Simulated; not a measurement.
**SiH3O (doublet): correlated methods under varied settings at distance O1–H3 along a hydrogen transfer = 1.453 Å**

What do other methods and options give for SiH3O (doublet) at this geometry, and how long do they take?

Program: an electronic-structure code, Gaussian basis. Level of theory: the settings change from run to run. These are calculated values, not measurements.

8 further runs of the same task are left out: 1 for a mislabelled method, 7 that didn't finish.

## (1) The geometry

The geometry derives from fragments relaxed apart (PBE0/def2-TZVP) and kept rigid, so it is no stationary point. A hydrogen atom is moved between rigid fragments.

5 atoms, charge 0, spin multiplicity 2.

Atoms are counted from 1 here; the program's logs count them from 0.

Bond lengths: O1–H2 0.960 Å, H3–Si4 1.637 Å, Si4–H5 1.532 Å. Angles: H3–Si4–H5 105.0°.

## (2) HF/def2-SVP

Input file in.yaml:

```yaml
crystal:
  periodic: [false, false, false]
  atoms:
    - {symbol: O, position_ang: [-1.942561, 0.011831, 0.000000]}
    - {symbol: H, position_ang: [-2.191870, 0.938406, 0.000000]}
    - {symbol: H, position_ang: [-0.489561, 0.011831, 0.000000]}
    - {symbol: Si, position_ang: [1.147439, 0.011831, 0.000000]}
    - {symbol: H, position_ang: [1.543873, -1.467683, 0.000000]}
basis:
  gaussian: {orbitals: def2-SVP}
magnetization: {spin_polarized: false, initial_magnetization: 1}
hamiltonian: {xc: hf}
output: {orbitals: {seedname: orbitals}}
```

Run with:

```bash
$ dft run in.yaml --threads 1 --pin off --events-out ev --progress --plain --max-ram 2393MiB
```

What it wrote:

```text
Functional definition: HF
  name "HF"
  cite "Fock, Z. Phys. 61, 126 (1930) doi:10.1007/BF01340294"
  parent pbe
  exchange = exact_x
  correlation = 0
454 factors; integrals over basis functions are off by at most 1.4e-3 eV
mean field evaluation 1: about -9932.2429 eV, gradient 4.2e1 eV
mean field evaluation 2: about -9932.2435 eV, gradient 4.2e1 eV
mean field evaluation 4: about -9936.9111 eV, gradient 6.8e0 eV
mean field evaluation 8: about -9937.6134 eV, gradient 2.6e0 eV
mean field evaluation 16: about -9937.9108 eV, gradient 9.4e-3 eV
mean field evaluation 32: about -9937.9070 eV, gradient 3.3e-1 eV
mean field evaluation 64: about -9937.2462 eV, gradient 6.1e-1 eV
mean field evaluation 96: about -9936.1536 eV, gradient 4.1e0 eV
mean field -9937.91075869 eV, -365.2114842242 hartree, gradient 2.8e-5 eV, S^2 0.750000; 2 other end points of the search recorded, 0 dependent functions left out
reference -9937.91075869 eV, -365.2114842242 hartree; 13, 12 occupied and 34, 35 virtual orbitals, 454 factors
Total energy: -9937.91075869 eV, -365.2114842242 hartree
```

It took 0.36 s on 1 thread of Intel Xeon 6975P-C, shared host.

## (3) CASSCF(3,4)/cc-pVDZ

in.yaml: that of step 2 with these lines changed.

```diff
@@ -9,5 +9,6 @@
 basis:
-  gaussian: {orbitals: def2-SVP}
+  gaussian: {orbitals: cc-pVDZ}
 magnetization: {spin_polarized: false, initial_magnetization: 1}
-hamiltonian: {xc: hf}
-output: {orbitals: {seedname: orbitals}}
+correlation: {active_space: {window: {electrons: 3, orbitals: 4}}}
+scf: {lower_state_search: off}
+output: {forces: true}
```

Same command.

What it wrote, cut to the lines that bear on the results:

```text
Functional definition: HF
  name "HF"
  cite "Fock, Z. Phys. 61, 126 (1930) doi:10.1007/BF01340294"
  parent pbe
[...]
445 factors; integrals over basis functions are off by at most 1.5e-3 eV
[...]
mean field -9942.33328695 eV, -365.3740091400 hartree, gradient 1.1e-6 eV, S^2 0.750000; 0 other end points of the search recorded, 0 dependent functions left out
reference -9942.33328695 eV, -365.3740091400 hartree; 13, 12 occupied and 34, 35 virtual orbitals, 445 factors
state -9943.11603300 eV, -365.4027745266 hartree
[...]
Total energy: -9943.11603300 eV, -365.4027745266 hartree
Atom 0 at    -1.942561     0.011831     0.000000 Å, force    -1.531973    -0.133132    -0.000000 eV/Å
Atom 1 at    -2.191870     0.938406     0.000000 Å, force     0.375982    -0.046121     0.000000 eV/Å
Atom 2 at    -0.489561     0.011831     0.000000 Å, force     1.872617    -0.412093     0.000000 eV/Å
Atom 3 at     1.147439     0.011831     0.000000 Å, force    -0.102565     0.548707    -0.000000 eV/Å
Atom 4 at     1.543873    -1.467683     0.000000 Å, force    -0.614060     0.042638     0.000000 eV/Å
Dipole moment:    -0.000049     0.267822     0.000000 e Å
Checks for a lower state left out: stability, starts, cluster_reference, orbital_swaps, neighbouring_geometries, increment
```

Wall time 0.36 s (1 thread of Intel Xeon 6975P-C, shared host).

From the report: 24 determinants; active occupations 1.90, 1.00, 0.08, 0.02.

## (4) BCCD(T)/cc-pVDZ

in.yaml: that of step 3 with these lines changed.

```diff
@@ -11,4 +11,4 @@
 magnetization: {spin_polarized: false, initial_magnetization: 1}
-correlation: {active_space: {window: {electrons: 3, orbitals: 4}}}
-scf: {lower_state_search: off}
+hamiltonian: {xc: {name: PBE}}
+correlation: {method: bccd_t, electrons: outside_noble_gas}
 output: {forces: true}
```

The command is unchanged.

What it wrote, cut to the lines that bear on the results:

```text
Functional definition: PBE
  name "PBE"
  cite "Perdew, Burke & Ernzerhof, Phys. Rev. Lett. 77, 3865 (1996) doi:10.1103/PhysRevLett.77.3865"
  parent pbe
[...]
445 factors; integrals over basis functions are off by at most 1.5e-3 eV
[...]
mean field -9962.69516580 eV, -366.1222943859 hartree, gradient 1.2e-6 eV, S^2 0.750000; 10 other end points of the search recorded, 0 dependent functions left out
[...]
6 core orbitals not correlated: weight in the atoms' cores, before any rotation towards them, 1.000 or more for the frozen orbitals, at most 0.000 for the correlated occupied ones
reference -9940.92542060 eV, -365.3222710059 hartree; 7, 6 occupied and 34, 35 virtual orbitals, 445 factors
second order -8.79782632 eV of doubles, -0.81334036 eV of singles
cycle   1  -9.05746192 eV  change    5.5e-1 eV  update   1.9e-1
[...]
cycle  22  -9.81594621 eV  change    9.5e-8 eV  update   2.5e-7
perturbative correction -0.21710705 eV, -0.0079785370 hartree
[...]
Total energy: -9950.95847386 eV, -365.6909789125 hartree
Atom 0 at    -1.942561     0.011831     0.000000 Å, force     1.158634    -1.364326     0.000000 eV/Å
Atom 1 at    -2.191870     0.938406     0.000000 Å, force     0.225352     1.043814    -0.000000 eV/Å
Atom 2 at    -0.489561     0.011831     0.000000 Å, force    -1.635660    -0.055913     0.000000 eV/Å
Atom 3 at     1.147439     0.011831     0.000000 Å, force     0.640567     0.471019     0.000000 eV/Å
Atom 4 at     1.543873    -1.467683     0.000000 Å, force    -0.388893    -0.094594    -0.000000 eV/Å
Dipole moment:     0.282247     0.228124     0.000000 e Å
```

Wall time 9.5 s (1 thread of Intel Xeon 6975P-C, shared host).

From the report: correlation -10.0331 eV; largest double amplitude 0.08.

## (5) HF/def2-SVP

in.yaml: that of step 4 with these lines changed.

```diff
@@ -9,6 +9,6 @@
 basis:
-  gaussian: {orbitals: cc-pVDZ}
+  gaussian: {orbitals: def2-SVP}
 magnetization: {spin_polarized: false, initial_magnetization: 1}
-hamiltonian: {xc: {name: PBE}}
-correlation: {method: bccd_t, electrons: outside_noble_gas}
-output: {forces: true}
+hamiltonian: {xc: hf}
+accuracy: high
+output: {orbitals: {seedname: orbitals}}
```

The command is unchanged.

What it wrote:

```text
Functional definition: HF
  name "HF"
  cite "Fock, Z. Phys. 61, 126 (1930) doi:10.1007/BF01340294"
  parent pbe
  exchange = exact_x
  correlation = 0
881 factors; integrals over basis functions are off by at most 7.6e-9 eV
mean field evaluation 1: about -9932.2414 eV, gradient 4.2e1 eV
mean field evaluation 2: about -9932.2428 eV, gradient 4.2e1 eV
mean field evaluation 4: about -9936.9109 eV, gradient 6.8e0 eV
mean field evaluation 8: about -9937.6133 eV, gradient 2.6e0 eV
mean field evaluation 16: about -9937.9108 eV, gradient 9.7e-3 eV
mean field evaluation 32: about -9937.8956 eV, gradient 3.9e-1 eV
mean field evaluation 64: about -9937.2463 eV, gradient 6.1e-1 eV
mean field evaluation 96: about -9934.2204 eV, gradient 1.9e1 eV
mean field -9937.91079451 eV, -365.2114855404 hartree, gradient 1.9e-8 eV, S^2 0.750000; 2 other end points of the search recorded, 0 dependent functions left out
reference -9937.91079451 eV, -365.2114855404 hartree; 13, 12 occupied and 34, 35 virtual orbitals, 881 factors
Total energy: -9937.91079451 eV, -365.2114855404 hartree
```

Run time: 0.51 s. Hardware: 1 thread of Intel Xeon 6975P-C, shared host.

## (6) BCCD(T) on UHF/cc-pVDZ

in.yaml: that of step 5 with these lines changed.

```diff
@@ -9,6 +9,5 @@
 basis:
-  gaussian: {orbitals: def2-SVP}
-magnetization: {spin_polarized: false, initial_magnetization: 1}
-hamiltonian: {xc: hf}
-accuracy: high
-output: {orbitals: {seedname: orbitals}}
+  gaussian: {orbitals: cc-pVDZ}
+magnetization: {spin_polarized: true, initial_magnetization: 1}
+correlation: {method: bccd_t, electrons: outside_noble_gas}
+scf: {omitted_lower_state_checks: [cluster_reference]}
```

The command is unchanged.

What it wrote, cut to the lines that bear on the results:

```text
Functional definition: HF
  name "HF"
  cite "Fock, Z. Phys. 61, 126 (1930) doi:10.1007/BF01340294"
  parent pbe
[...]
445 factors; integrals over basis functions are off by at most 1.5e-3 eV
[...]
mean field -9942.75717943 eV, -365.3895869013 hartree, gradient 2.7e-6 eV, S^2 1.245361; 21 other end points of the search recorded, 0 dependent functions left out
6 core orbitals not correlated: weight in the atoms' cores, before any rotation towards them, 1.000 or more for the frozen orbitals, at most 0.000 for the correlated occupied ones
reference -9942.75717943 eV, -365.3895869013 hartree; 7, 6 occupied and 34, 35 virtual orbitals, 445 factors
second order -6.72163378 eV of doubles, -0.00000000 eV of singles
cycle   1  -7.43536142 eV  change   -7.1e-1 eV  update   8.9e-2
[...]
cycle  24  -8.06713565 eV  change    5.6e-6 eV  update   1.3e-5
perturbative correction -0.21694585 eV, -0.0079726128 hartree
Total energy: -9951.04126093 eV, -365.6940212810 hartree
Checks for a lower state left out: cluster_reference
```

Wall time 3.1 s (1 thread of Intel Xeon 6975P-C, shared host).

From the report: ⟨S²⟩ of the determinant 1.245 (pure doublet: 0.75); correlation -8.2841 eV; largest double amplitude 0.08.

## (7) BCCD(T) on UHF/cc-pVDZ

in.yaml: that of step 6 with these lines changed.

```diff
@@ -12,2 +12,2 @@
 correlation: {method: bccd_t, electrons: outside_noble_gas}
-scf: {omitted_lower_state_checks: [cluster_reference]}
+scf: {lower_state_search: off}
```

Same command.

What it wrote, cut to the lines that bear on the results:

```text
Functional definition: HF
  name "HF"
  cite "Fock, Z. Phys. 61, 126 (1930) doi:10.1007/BF01340294"
  parent pbe
[...]
445 factors; integrals over basis functions are off by at most 1.5e-3 eV
[...]
mean field -9942.61718827 eV, -365.3844423209 hartree, gradient 1.5e-6 eV, S^2 0.809796; 0 other end points of the search recorded, 0 dependent functions left out
6 core orbitals not correlated: weight in the atoms' cores, before any rotation towards them, 1.000 or more for the frozen orbitals, at most 0.000 for the correlated occupied ones
reference -9942.61718827 eV, -365.3844423209 hartree; 7, 6 occupied and 34, 35 virtual orbitals, 445 factors
second order -7.01508411 eV of doubles, -0.00000000 eV of singles
cycle   1  -7.75273773 eV  change   -7.4e-1 eV  update   9.2e-2
[...]
cycle  16  -8.20760907 eV  change    4.6e-6 eV  update   9.7e-6
perturbative correction -0.21692114 eV, -0.0079717048 hartree
Total energy: -9951.04171847 eV, -365.6940380955 hartree
Checks for a lower state left out: stability, starts, cluster_reference, orbital_swaps, neighbouring_geometries, increment
```

It took 1.1 s on 1 thread of Intel Xeon 6975P-C, shared host.

From the report: ⟨S²⟩ of the determinant 0.810 (pure doublet: 0.75); correlation -8.4245 eV; largest double amplitude 0.08.

## (8) BCCD(T) on UHF/cc-pVDZ

in.yaml: that of step 7 with these lines changed.

```diff
@@ -9,5 +9,4 @@
 basis:
-  gaussian: {orbitals: cc-pVDZ}
+  gaussian: {orbitals: cc-pVDZ, point_charges: [{charge: -1.00, position_ang: [5.917, -0.837, -0.049]}]}
 magnetization: {spin_polarized: true, initial_magnetization: 1}
-correlation: {method: bccd_t, electrons: outside_noble_gas}
-scf: {lower_state_search: off}
+correlation: {method: bccd_t, electrons: valence, diis_vectors: 12}
```

Same command.

What it wrote, cut to the lines that bear on the results:

```text
Functional definition: HF
  name "HF"
  cite "Fock, Z. Phys. 61, 126 (1930) doi:10.1007/BF01340294"
  parent pbe
[...]
445 factors; integrals over basis functions are off by at most 1.5e-3 eV
[...]
mean field -9942.81914564 eV, -365.3918641175 hartree, gradient 2.8e-6 eV, S^2 1.250453; 24 other end points of the search recorded, 0 dependent functions left out
determinant -9942.81914564 eV, -365.3918641175 hartree, with singles and doubles -9950.87477925 eV, -365.6879031924 hartree
determinant -9942.81827808 eV, -365.3918322350 hartree, with singles and doubles -9950.87395339 eV, -365.6878728424 hartree
determinant -9942.59190980 eV, -365.3835133543 hartree, with singles and doubles -9950.34418254 eV, -365.6684041230 hartree
determinant -9942.07636064 eV, -365.3645672722 hartree, with singles and doubles -9950.12376298 eV, -365.6603038533 hartree
[...]
determinant -9942.59190980 eV, -365.3835133543 hartree, with singles and doubles -9950.38987106 eV, -365.6700831450 hartree
determinant -9941.57304120 eV, -365.3460706238 hartree, with singles and doubles -9950.90716805 eV, -365.6890934588 hartree
determinant -9941.20956897 eV, -365.3327132659 hartree, with singles and doubles -9950.36305246 eV, -365.6690975795 hartree
6 core orbitals not correlated: weight in the atoms' cores, before any rotation towards them, 1.000 or more for the frozen orbitals, at most 0.000 for the correlated occupied ones
reference -9942.81914564 eV, -365.3918641175 hartree; 7, 6 occupied and 34, 35 virtual orbitals, 445 factors
second order -6.80871728 eV of doubles, -0.00000000 eV of singles
cycle   1  -8.23724896 eV  change   -7.8e-2 eV  update   6.0e-2
[...]
cycle  23  -8.15416969 eV  change    7.1e-6 eV  update   6.6e-6
perturbative correction -0.22179000 eV, -0.0081506321 hartree
Total energy: -9951.19510533 eV, -365.6996749587 hartree
```

Wall time 12 s (1 thread of Intel Xeon 6975P-C, shared host).

From the report: ⟨S²⟩ of the determinant 1.250 (pure doublet: 0.75); correlation -8.3760 eV; largest double amplitude 0.08. The determinant is far from a pure spin state, so its energy mixes those of several spin states (harmless only where they are near-degenerate, as at dissociation).

## (9) All runs side by side

Where basis and cores are those of an earlier UCCSDT(Q)/cc-pVDZ run (-9951.1026 eV), and the state is the same kind, the miss against it is given.

```
                                         level         correlated  functions  energy (eV)  from UCCSDT(Q) (meV)    time
                                   HF/def2-SVP                            47   -9937.9108                        0.36 s
                           CASSCF(3,4)/cc-pVDZ                            47   -9943.1160                7986.6  0.36 s
             BCCD(T)/cc-pVDZ (on PBE orbitals)  outside noble gas         47   -9950.9585                 144.1   9.5 s
                                   HF/def2-SVP                            47   -9937.9108                        0.51 s
                        BCCD(T) on UHF/cc-pVDZ  outside noble gas         47   -9951.0413                  61.3   3.1 s
                        BCCD(T) on UHF/cc-pVDZ  outside noble gas         47   -9951.0417                  60.9   1.1 s
BCCD(T) on UHF/cc-pVDZ (beside a point charge)            valence         47   -9951.1951                          12 s
```

## (10) Outcome

| quantity | value |
| --- | --- |
| runs | 7 |
| quickest | HF/def2-SVP, 0.36 s |
| slowest | BCCD(T) on UHF/cc-pVDZ (beside a point charge), 12 s |

In words: Total energies in different bases, with other cores or another treatment of relativity can't be set against each other. BCCD(T) on UHF/cc-pVDZ (beside a point charge) took 32 times as long as HF/def2-SVP; the jobs differ in more than the method. Among the correlated runs with a miss given, it spans +61 to +144 meV. Hartree-Fock, CASSCF and CASCI lack dynamic correlation by design. Cores frozen from Kohn-Sham orbitals shift the total energy.
